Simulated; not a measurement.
**SiH3O (doublet): correlated methods under varied settings at distance Si1–O2 = 3.000 Å**

Aim: run SiH3O (doublet) at one geometry under a spread of methods and options, and see what each costs and gives.

Program: an electronic-structure code, Gaussian basis. Level of theory: the settings change from run to run. These are calculated values, not measurements.

26 further runs of the same task are left out: 1 for a mislabelled method, 1 for a known fault of the program, 20 that didn't finish, 4 set aside as unsound or not needed.

### Step 1. The system

The geometry derives from a PBE0/def2-TZVP stationary point (not a proven minimum). One bond is set to the value named and the two fragments are kept rigid.

5 atoms, charge 0, spin multiplicity 2.

Atoms are counted from 1 here; the program's logs count them from 0.

Bond lengths: Si1–H3 1.493 Å, Si1–H4 1.485 Å, Si1–H5 1.485 Å. Angles: H3–Si1–H4 110.4°, H3–Si1–H5 110.4°, H4–Si1–H5 110.2°.

### Step 2. MP2 on UHF/STO-3G

Input file in.yaml:

```yaml
crystal:
  periodic: [false, false, false]
  atoms:
    - {symbol: Si, position_ang: [0.011212, -0.000001, 0.988694]}
    - {symbol: O, position_ang: [-0.035884, 0.000003, -2.010936]}
    - {symbol: H, position_ang: [1.483421, -0.000114, 1.239100]}
    - {symbol: H, position_ang: [-0.613029, 1.217949, 1.565990]}
    - {symbol: H, position_ang: [-0.613217, -1.217855, 1.565990]}
basis:
  gaussian: {orbitals: STO-3G}
magnetization: {spin_polarized: true, initial_magnetization: 1}
correlation: {method: mp2, electrons: outside_noble_gas}
```

Command:

```sh
dft run in.yaml --threads 1 --pin off --events-out ev --progress --plain --max-ram 2393MiB
```

The program printed:

```text
Functional definition: HF
  name "HF"
  cite "Fock, Z. Phys. 61, 126 (1930) doi:10.1007/BF01340294"
  parent pbe
  exchange = exact_x
  correlation = 0
195 factors; integrals over basis functions are off by at most 3.0e-5 eV
mean field evaluation 1: about -9815.0846 eV, gradient 1.1e1 eV
mean field evaluation 2: about -9815.0852 eV, gradient 1.1e1 eV
mean field evaluation 4: about -9820.7751 eV, gradient 5.3e0 eV
mean field evaluation 8: about -9820.4550 eV, gradient 4.1e-1 eV
mean field evaluation 16: about -9825.4157 eV, gradient 2.6e-5 eV
mean field evaluation 32: about -9823.8923 eV, gradient 4.2e0 eV
mean field evaluation 64: about -9825.4151 eV, gradient 1.5e-2 eV
mean field evaluation 96: about -9825.4111 eV, gradient 7.1e-2 eV
mean field evaluation 128: about -9818.5670 eV, gradient 6.6e0 eV
mean field evaluation 160: about -9825.4144 eV, gradient 2.9e-6 eV
mean field evaluation 192: about -9820.4938 eV, gradient 7.1e-1 eV
mean field -9825.41565079 eV, -361.0773652608 hartree, gradient 1.4e-6 eV, S^2 1.726226; 14 other end points of the search recorded, 0 dependent functions left out
6 core orbitals not correlated: weight in the atoms' cores, before any rotation towards them, 1.000 or more for the frozen orbitals, at most 0.000 for the correlated occupied ones
reference -9825.41565079 eV, -361.0773652608 hartree; 7, 6 occupied and 4, 5 virtual orbitals, 195 factors
second order -0.96459731 eV of doubles, -0.00000000 eV of singles
Total energy: -9826.38024811 eV, -361.1128135582 hartree
```

Run time: 0.39 s. Hardware: 1 thread of Arm Neoverse V1, shared host.

From the report: ⟨S²⟩ of the determinant 1.726 (pure doublet: 0.75). The determinant is far from a pure spin state, so its energy mixes those of several spin states (harmless only where they are near-degenerate, as at dissociation).

### Step 3. MP2 on UHF/cc-pVDZ

in.yaml, as its differences from that of step 2:

```diff
@@ -9,4 +9,6 @@
 basis:
-  gaussian: {orbitals: STO-3G}
+  gaussian: {orbitals: cc-pVDZ}
 magnetization: {spin_polarized: true, initial_magnetization: 1}
-correlation: {method: mp2, electrons: outside_noble_gas}
+hamiltonian: {pseudopotentials: {relativity: scalar}}
+correlation: {method: mp2, electrons: all}
+accuracy: high
```

Same command.

The program printed:

```text
Functional definition: HF
  name "HF"
  cite "Fock, Z. Phys. 61, 126 (1930) doi:10.1007/BF01340294"
  parent pbe
  exchange = exact_x
  correlation = 0
968 factors; integrals over basis functions are off by at most 3.2e-9 eV
mean field evaluation 1: about -9954.0412 eV, gradient 2.1e1 eV
mean field evaluation 2: about -9954.0512 eV, gradient 2.1e1 eV
mean field evaluation 4: about -9957.3856 eV, gradient 3.3e0 eV
mean field evaluation 8: about -9957.2075 eV, gradient 1.5e0 eV
mean field evaluation 16: about -9959.6635 eV, gradient 2.5e-6 eV
mean field evaluation 32: about -9959.6635 eV, gradient 3.2e-3 eV
mean field evaluation 64: about -9959.2859 eV, gradient 4.6e0 eV
mean field evaluation 96: about -9958.3477 eV, gradient 1.8e-7 eV
mean field evaluation 128: about -9958.7161 eV, gradient 4.7e-2 eV
mean field evaluation 160: about -9958.6534 eV, gradient 1.5e0 eV
mean field evaluation 192: about -9959.6391 eV, gradient 2.3e0 eV
mean field evaluation 224: about -9959.6588 eV, gradient 1.8e-1 eV
mean field evaluation 256: about -9955.7825 eV, gradient 1.4e1 eV
mean field evaluation 288: about -9958.7123 eV, gradient 4.6e-2 eV
mean field evaluation 320: about -9957.2123 eV, gradient 1.3e-2 eV
mean field -9959.66348312 eV, -366.0108821023 hartree, gradient 5.4e-8 eV, S^2 1.675436; 19 other end points of the search recorded, 0 dependent functions left out
reference -9959.66348312 eV, -366.0108821023 hartree; 13, 12 occupied and 34, 35 virtual orbitals, 968 factors
second order -5.69181228 eV of doubles, -0.00000000 eV of singles
Total energy: -9965.35529540 eV, -366.2200523454 hartree
Relativity: scalar
```

It took 4.5 s on 1 thread of Arm Neoverse V1, shared host.

From the report: ⟨S²⟩ of the determinant 1.675 (pure doublet: 0.75). The determinant is far from a pure spin state, so its energy mixes those of several spin states (harmless only where they are near-degenerate, as at dissociation).

### Step 4. CISD/cc-pVDZ

in.yaml, as its differences from that of step 3:

```diff
@@ -10,5 +10,4 @@
   gaussian: {orbitals: cc-pVDZ}
-magnetization: {spin_polarized: true, initial_magnetization: 1}
-hamiltonian: {pseudopotentials: {relativity: scalar}}
-correlation: {method: mp2, electrons: all}
+magnetization: {spin_polarized: false, initial_magnetization: 1}
+correlation: {active_space: {ras: {orbitals: [6, 1, 34], electrons: 13, max_holes: 2, max_particles: 2}, fixed_orbitals: true}}
 accuracy: high
```

Same command.

The program printed:

```text
Functional definition: HF
  name "HF"
  cite "Fock, Z. Phys. 61, 126 (1930) doi:10.1007/BF01340294"
  parent pbe
  exchange = exact_x
  correlation = 0
968 factors; integrals over basis functions are off by at most 3.2e-9 eV
mean field evaluation 1: about -9937.7403 eV, gradient 2.8e1 eV
mean field evaluation 2: about -9937.7491 eV, gradient 2.8e1 eV
mean field evaluation 4: about -9938.2835 eV, gradient 1.9e1 eV
mean field evaluation 8: about -9939.7746 eV, gradient 2.8e-1 eV
mean field evaluation 16: about -9939.7777 eV, gradient 4.6e-3 eV
mean field evaluation 32: about -9940.2924 eV, gradient 1.4e-8 eV
mean field evaluation 64: about -9940.2924 eV, gradient 2.0e-2 eV
mean field evaluation 96: about -9940.2239 eV, gradient 5.7e-1 eV
mean field evaluation 128: about -9940.2921 eV, gradient 3.7e-2 eV
mean field evaluation 160: about -9941.0525 eV, gradient 1.1e-3 eV
mean field evaluation 192: about -9940.2818 eV, gradient 4.9e-1 eV
mean field evaluation 224: about -9941.0546 eV, gradient 5.6e-1 eV
mean field evaluation 256: about -9941.0592 eV, gradient 2.4e-8 eV
mean field -9941.05916891 eV, -365.3271861655 hartree, gradient 2.4e-8 eV, S^2 0.750000; 19 other end points of the search recorded, 0 dependent functions left out
reference -9941.05916891 eV, -365.3271861655 hartree; 13, 12 occupied and 34, 35 virtual orbitals, 968 factors
state -9948.84153514 eV, -365.6131828494 hartree
Total energy: -9948.84153514 eV, -365.6131828494 hartree
```

Run time: 7.5 s. Hardware: 1 thread of Arm Neoverse V1, shared host.

From the report: 54,703 determinants.

### Step 5. HF/STO-3G

Input file in.yaml:

```yaml
crystal:
  periodic: [false, false, false]
  atoms:
    - {symbol: Si, position_ang: [0.011212, -0.000001, 0.988694]}
    - {symbol: O, position_ang: [-0.035884, 0.000003, -2.010936]}
    - {symbol: H, position_ang: [1.483421, -0.000114, 1.239100]}
    - {symbol: H, position_ang: [-0.613029, 1.217949, 1.565990]}
    - {symbol: H, position_ang: [-0.613217, -1.217855, 1.565990]}
basis:
  gaussian: {orbitals: STO-3G}
magnetization: {spin_polarized: true, initial_magnetization: 1}
hamiltonian: {xc: hf}
scf: {lower_state_search: light}
output: {orbitals: {seedname: orbitals}}
```

Same command.

The program printed:

```text
Functional definition: HF
  name "HF"
  cite "Fock, Z. Phys. 61, 126 (1930) doi:10.1007/BF01340294"
  parent pbe
  exchange = exact_x
  correlation = 0
195 factors; integrals over basis functions are off by at most 3.0e-5 eV
mean field evaluation 1: about -9815.0846 eV, gradient 1.1e1 eV
mean field evaluation 2: about -9815.0852 eV, gradient 1.1e1 eV
mean field evaluation 4: about -9820.7751 eV, gradient 5.3e0 eV
mean field evaluation 8: about -9820.4550 eV, gradient 4.1e-1 eV
mean field evaluation 16: about -9825.4157 eV, gradient 2.6e-5 eV
mean field evaluation 32: about -9770.2915 eV, gradient 3.3e1 eV
mean field evaluation 64: about -9825.3681 eV, gradient 9.7e-2 eV
mean field evaluation 96: about -9825.3198 eV, gradient 5.8e-2 eV
mean field evaluation 128: about -9821.3815 eV, gradient 2.4e0 eV
mean field evaluation 160: about -9820.4193 eV, gradient 2.5e0 eV
mean field -9825.41565079 eV, -361.0773652608 hartree, gradient 8.4e-6 eV, S^2 1.726226; 8 other end points of the search recorded, 0 dependent functions left out
reference -9825.41565079 eV, -361.0773652608 hartree; 13, 12 occupied and 4, 5 virtual orbitals, 195 factors
Total energy: -9825.41565079 eV, -361.0773652608 hartree
```

Wall time 0.24 s (1 thread of Arm Neoverse V1, shared host).

From the report: ⟨S²⟩ of the determinant 1.726 (pure doublet: 0.75). The determinant is far from a pure spin state, so its energy mixes those of several spin states (harmless only where they are near-degenerate, as at dissociation).

### Step 6. CCSD/cc-pVDZ

in.yaml, as its differences from that of step 5:

```diff
@@ -9,6 +9,6 @@
 basis:
-  gaussian: {orbitals: STO-3G}
-magnetization: {spin_polarized: true, initial_magnetization: 1}
-hamiltonian: {xc: hf}
+  gaussian: {orbitals: cc-pVDZ}
+magnetization: {spin_polarized: false, initial_magnetization: 1}
+hamiltonian: {xc: {name: B3LYP}}
+correlation: {method: ccsd, electrons: outside_noble_gas}
 scf: {lower_state_search: light}
-output: {orbitals: {seedname: orbitals}}
```

Same command.

The program printed:

```text
Functional definition: B3LYP
  name "B3LYP"
  cite "Stephens, Devlin, Chabalowski & Frisch, J. Phys. Chem. 98, 11623 (1994) doi:10.1021/j100096a001"
  cite "Becke, Phys. Rev. A 38, 3098 (1988) doi:10.1103/PhysRevA.38.3098"
  cite "Lee, Yang & Parr, Phys. Rev. B 37, 785 (1988) doi:10.1103/PhysRevB.37.785"
  cite "Vosko, Wilk & Nusair, Can. J. Phys. 58, 1200 (1980) doi:10.1139/p80-159"
  parameter a0 = 0.2
  parameter ax = 0.72
  parameter ac = 0.81
  exchange = (1 - a0 - ax)*slater_x + ax*b88_x + a0*exact_x
  correlation = (1 - ac)*vwn_rpa_c + ac*lyp_c
442 factors; integrals over basis functions are off by at most 1.2e-3 eV
mean field evaluation 1: about -9963.1414 eV, gradient 3.9e1 eV
mean field evaluation 2: about -9963.1842 eV, gradient 3.9e1 eV
mean field evaluation 4: about -9964.2127 eV, gradient 3.0e1 eV
mean field evaluation 8: about -9968.1774 eV, gradient 8.2e-1 eV
mean field evaluation 16: about -9968.1823 eV, gradient 1.7e-3 eV
mean field evaluation 32: about -9968.1822 eV, gradient 1.2e-1 eV
mean field evaluation 64: about -9918.8968 eV, gradient 6.4e1 eV
mean field -9968.18231282 eV, -366.3239433194 hartree, gradient 7.7e-9 eV, S^2 0.750000; 4 other end points of the search recorded, 0 dependent functions left out
unrestricted determinant -9943.57196278 eV, -365.4195296371 hartree, S^2 1.6749
6 core orbitals not correlated: weight in the atoms' cores, before any rotation towards them, 1.000 or more for the frozen orbitals, at most 0.000 for the correlated occupied ones
reference -9940.57137452 eV, -365.3092600522 hartree; 7, 6 occupied and 34, 35 virtual orbitals, 442 factors
second order -8.05512281 eV of doubles, -0.43259178 eV of singles
cycle   1  -8.36244924 eV  change   -9.1e-1 eV  update   1.1e-1
cycle   2  -8.78149266 eV  change   -4.2e-1 eV  update   5.8e-2
cycle   3  -8.97073991 eV  change   -1.9e-1 eV  update   4.7e-2
cycle   4  -9.24297074 eV  change   -2.7e-1 eV  update   3.4e-2
cycle   5  -9.23835570 eV  change    4.6e-3 eV  update   2.4e-2
cycle   6  -9.35766883 eV  change   -1.2e-1 eV  update   1.7e-2
cycle   7  -9.32512359 eV  change    3.3e-2 eV  update   1.1e-2
cycle   8  -9.39252055 eV  change   -6.7e-2 eV  update   7.7e-3
cycle   9  -9.39071395 eV  change    1.8e-3 eV  update   4.1e-3
cycle  10  -9.39852748 eV  change   -7.8e-3 eV  update   3.4e-3
cycle  11  -9.39959032 eV  change   -1.1e-3 eV  update   2.7e-3
cycle  12  -9.42176202 eV  change   -2.2e-2 eV  update   2.1e-3
cycle  13  -9.41212912 eV  change    9.6e-3 eV  update   1.3e-3
cycle  14  -9.41871636 eV  change   -6.6e-3 eV  update   6.8e-4
cycle  15  -9.41957571 eV  change   -8.6e-4 eV  update   2.2e-4
cycle  16  -9.41919310 eV  change    3.8e-4 eV  update   9.3e-5
cycle  17  -9.41942483 eV  change   -2.3e-4 eV  update   4.8e-5
cycle  18  -9.41938191 eV  change    4.3e-5 eV  update   2.2e-5
cycle  19  -9.41934549 eV  change    3.6e-5 eV  update   9.8e-6
cycle  20  -9.41935244 eV  change   -6.9e-6 eV  update   6.8e-6
cycle  21  -9.41934627 eV  change    6.2e-6 eV  update   4.6e-6
WARN: these amplitudes may be one of several solutions (largest doubles amplitude 0.27, level shift 3.84 eV)
Total energy: -9949.99072079 eV, -365.6554146430 hartree
```

Run time: 8 s. Hardware: 1 thread of Arm Neoverse V1, shared host.

From the report: correlation -9.4193 eV; T1 0.096; largest double amplitude 0.27. The orbitals are Kohn-Sham ones, so correlation energy and T1 don't compare with those on Hartree-Fock orbitals. The report flags that the cluster equations may have other roots.

(Continued in part 2 of 2.)
